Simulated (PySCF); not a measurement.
**BLYP/aug-cc-pVDZ run of CH5NSi (SMILES C[Si]N)**

Aim: the vertical ionisation energy of CH5NSi at BLYP/aug-cc-pVDZ, from 2 runs. 

The calculation is run with PySCF 2.14.0.

## 1. Starting point

CH5NSi has 8 atoms, charge 0, and is taken as a singlet. As SMILES, `C[Si]N`. The coordinates come from a PBE0-D4/def2-TZVP relaxation. This is one conformer, not always the lowest.

Bond lengths: C1–Si2 1.904 Å, Si2–N3 1.709 Å, C1–H4 1.094 Å, C1–H5 1.094 Å, C1–H6 1.098 Å, N3–H7 1.008 Å, N3–H8 1.010 Å. Angles: C1–Si2–N3 98.7°, Si2–C1–H4 115.0°, Si2–C1–H5 110.7°, Si2–C1–H6 107.9°, Si2–N3–H7 121.7°, Si2–N3–H8 126.1°, H4–C1–H5 108.8°, H4–C1–H6 108.0°, H5–C1–H6 106.1°, H7–N3–H8 112.1°.

## 2. The energy at BLYP/aug-cc-pVDZ

input.py reads:

```python
from pyscf import gto, dft

system = gto.M(
    atom='''
C   -0.660000   0.824700  -0.552100
Si   0.963800   0.653800   0.427700
N    0.932200  -1.034400   0.690700
H   -1.026400  -0.101800  -1.004300
H   -0.562500   1.583400  -1.334100
H   -1.431400   1.195000   0.135900
H    1.651200  -1.501900   1.220100
H    0.225200  -1.675700   0.360300
''',
    spin=0,
    max_memory=1860,
    verbose=3,
    basis='aug-cc-pvdz',
)

calc0 = dft.RKS(system)
calc0.xc = 'blyp'
calc0.conv_tol = 1e-10
calc0.grids.level = 4
calc0.kernel()
if not calc0.converged:
    calc0 = calc0.newton().run(calc0.mo_coeff, calc0.mo_occ)

etot = calc0.e_tot
print('Final energy', etot)
```

On the command line:

```
$ OMP_NUM_THREADS=1 python input.py
```

The program printed:

```text
converged SCF energy = -385.317088184343
Final energy -385.317088184343
```

Wall time 15 s (1 thread of Arm Neoverse V2, shared host); peak memory 0.63 GiB.

## 3. The doublet cation

run.py reads:

```python
from pyscf import gto, dft

mol = gto.Mole()
mol.atom = '''
C     -1.247219     1.558457    -1.043318
Si     1.821318     1.235503     0.808236
N      1.761603    -1.954733     1.305234
H     -1.939615    -0.192374    -1.897852
H     -1.062971     2.992192    -2.521084
H     -2.704954     2.258223     0.256814
H      3.120316    -2.838180     2.305655
H      0.425566    -3.166614     0.680868
'''
mol.verbose = 4
mol.charge = 1
mol.basis = 'aug-cc-pvdz'
mol.max_memory = 1860
mol.spin = 1
mol.unit = 'bohr'
mol.build()

myscf = dft.UKS(mol)
myscf.xc = 'blyp'
myscf.conv_tol = 1e-10
myscf.grids.level = 4
myscf.kernel()
if not myscf.converged:
    myscf = myscf.newton().run(myscf.mo_coeff, myscf.mo_occ)

etot = myscf.e_tot
print('E = %.10f Eh' % etot)
```

On the command line:

```
$ OMP_NUM_THREADS=1 python run.py
```

The program printed:

```text
PySCF version 2.14.0

[INPUT] num. atoms = 8
[INPUT] num. electrons = 31
[INPUT] charge = 1
[INPUT] spin (= nelec alpha-beta = 2S) = 1
[INPUT] symmetry False subgroup None
[INPUT] Mole.unit = bohr
[INPUT] Symbol           X                Y                Z      unit          X                Y                Z       unit  Magmom
[INPUT]  1 C     -0.659999871826   0.824699928599  -0.552100109343 AA   -1.247219000000   1.558457000000  -1.043318000000 Bohr   0.0
[INPUT]  2 Si     0.963799979438   0.653800031623   0.427700072245 AA    1.821318000000   1.235503000000   0.808236000000 Bohr   0.0
[INPUT]  3 N      0.932200162288  -1.034400157033   0.690700087718 AA    1.761603000000  -1.954733000000   1.305234000000 Bohr   0.0
[INPUT]  4 H     -1.026400055959  -0.101799936774  -1.004300028099 AA   -1.939615000000  -0.192374000000  -1.897852000000 Bohr   0.0
[INPUT]  5 H     -0.562500029069   1.583399817097  -1.334100199615 AA   -1.062971000000   2.992192000000  -2.521084000000 Bohr   0.0
[INPUT]  6 H     -1.431400013387   1.195000148775   0.135900116245 AA   -2.704954000000   2.258223000000   0.256814000000 Bohr   0.0
[INPUT]  7 H      1.651200118069  -1.501900176489   1.220100082244 AA    3.120316000000  -2.838180000000   2.305655000000 Bohr   0.0
[INPUT]  8 H      0.225199828942  -1.675699964580   0.360299829245 AA    0.425566000000  -3.166614000000   0.680868000000 Bohr   0.0

nuclear repulsion = 100.369085242794
number of shells = 49
number of NR pGTOs = 175
number of NR cGTOs = 118
basis = aug-cc-pvdz
ecp = {}

******** <class 'pyscf.dft.uks.UKS'> ********
method = UKS
initial guess = minao
damping factor = 0
level_shift factor = 0
DIIS = <class 'pyscf.scf.diis.CDIIS'>
diis_start_cycle = 1
diis_space = 8
diis_damp = 0
SCF conv_tol = 1e-10
SCF conv_tol_grad = None
SCF max_cycles = 50
direct_scf = True
direct_scf_tol = 1e-13
number electrons alpha = 16  beta = 15
XC library pyscf.dft.libxc version 7.0.0
    S. Lehtola, C. Steigemann, M. J.T. Oliveira, and M. A.L. Marques.,  SoftwareX 7, 1–5 (2018)
XC functionals = blyp
    A. D. Becke.,  Phys. Rev. A 38, 3098 (1988)
    C. Lee, W. Yang, and R. G. Parr.,  Phys. Rev. B 37, 785 (1988)
    B. Miehlich, A. Savin, H. Stoll, and H. Preuss.,  Chem. Phys. Lett. 157, 200 (1989)
radial grids:
    Treutler-Ahlrichs [JCP 102, 346 (1995); DOI:10.1063/1.469408] (M4) radial grids

becke partition: Becke, JCP 88, 2547 (1988); DOI:10.1063/1.454033
pruning grids: <function nwchem_prune>
grids dens level: 4
symmetrized grids: False
atomic radii adjust function: <function treutler_atomic_radii_adjust>
small_rho_cutoff = 0
Set gradient conv threshold to 1e-05
tot grids = 163944
init E= -385.316227110525
[... the frontier-level lines of each cycle are left out ...]


cycle= 1 E= -384.897832371435  delta_E= 0.418  |g|= 0.461  |ddm|= 2.59
cycle= 2 E= -383.883408414677  delta_E= 1.01  |g|= 1.25  |ddm|= 1.63
cycle= 3 E= -384.967288902979  delta_E= -1.08  |g|= 0.293  |ddm|= 1.41
cycle= 4 E= -385.014481986823  delta_E= -0.0472  |g|= 0.0792  |ddm|= 0.366
cycle= 5 E= -385.018486360671  delta_E= -0.004  |g|= 0.0287  |ddm|= 0.139
cycle= 6 E= -385.019205232167  delta_E= -0.000719  |g|= 0.00429  |ddm|= 0.0423
cycle= 7 E= -385.019217033374  delta_E= -1.18e-05  |g|= 0.00149  |ddm|= 0.00762
cycle= 8 E= -385.019218474945  delta_E= -1.44e-06  |g|= 0.000484  |ddm|= 0.00237
cycle= 9 E= -385.019218643254  delta_E= -1.68e-07  |g|= 0.000131  |ddm|= 0.00081
cycle= 10 E= -385.019218658347  delta_E= -1.51e-08  |g|= 3.68e-05  |ddm|= 0.00026
cycle= 11 E= -385.019218659327  delta_E= -9.8e-10  |g|= 1.28e-05  |ddm|= 6.85e-05
cycle= 12 E= -385.019218659453  delta_E= -1.26e-10  |g|= 5.45e-06  |ddm|= 2.9e-05
cycle= 13 E= -385.019218659478  delta_E= -2.52e-11  |g|= 1.67e-06  |ddm|= 9.6e-06
Extra cycle  E= -385.01921865947  delta_E= 8.64e-12  |g|= 3.83e-06  |ddm|= 4.79e-06
converged SCF energy = -385.01921865947  <S^2> = 0.75393932  2S+1 = 2.0039354
E = -385.0192186595 Eh
```

Run time: 30 s. Hardware: 1 thread of Arm Neoverse V2, shared host; peak memory 0.65 GiB.

## 4. Outcome

At BLYP/aug-cc-pVDZ:

| quantity | value |
| --- | --- |
| singlet CH5NSi: total energy | -385.31709 Eh |
| singlet CH5NSi: dipole moment | 1.89 D |
| singlet CH5NSi: HOMO energy | -4.95 eV |
| singlet CH5NSi: LUMO energy | -1.89 eV |
| singlet CH5NSi: HOMO–LUMO gap | 3.06 eV |
| doublet cation: total energy | -385.01922 Eh |
| doublet cation: HOMO energy (highest over α and β) | -12.68 eV |
| doublet cation: LUMO energy (lowest over α and β) | -11.24 eV |
| doublet cation: ⟨S²⟩ | 0.754 |
| vertical ionisation energy (to the doublet cation) | 8.105 eV |

**Reading.** Removing an electron at fixed nuclei costs 8.11 eV (187 kcal/mol). −ε(HOMO) before ionisation, 4.95 eV, is 3.15 eV below this ionisation energy. Mulliken charges (singlet CH5NSi) run from -0.51 on H4 to +1.14 on C1; in a basis this large or diffuse they mean little. Mulliken charges (doublet cation) run from -0.37 on H4 to +1.03 on Si2; in a basis this large or diffuse they mean little.
